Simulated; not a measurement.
Zinc-blende CuCl, treated with r²SCAN0 (PAW).

Numerical settings: plane-wave cutoff 520 eV, 8×8×8 k mesh, Fermi–Dirac smearing 0.01 eV, no spin polarisation, scalar-relativistic PAW data made under PBE.

Response to compression and expansion:

```tsv
V (Å³/atom)	P (GPa)	direct gap at Γ (eV)
18.583	3.56	3.434
19.229	1.39	3.381
19.577	0.39	3.356
20.216	-1.19	3.314
20.709	-2.21	3.286
```

A straight line through the gaps at Γ against ln V gives a volume deformation potential dE_g(Γ)/d ln V of -1.4 eV: the gap at Γ widens under compression.

Measured, for comparison: band gap 3.39 eV (2 K, zero-point motion not removed; as tabulated in arXiv:1206.3780).

The program is an electronic-structure code.
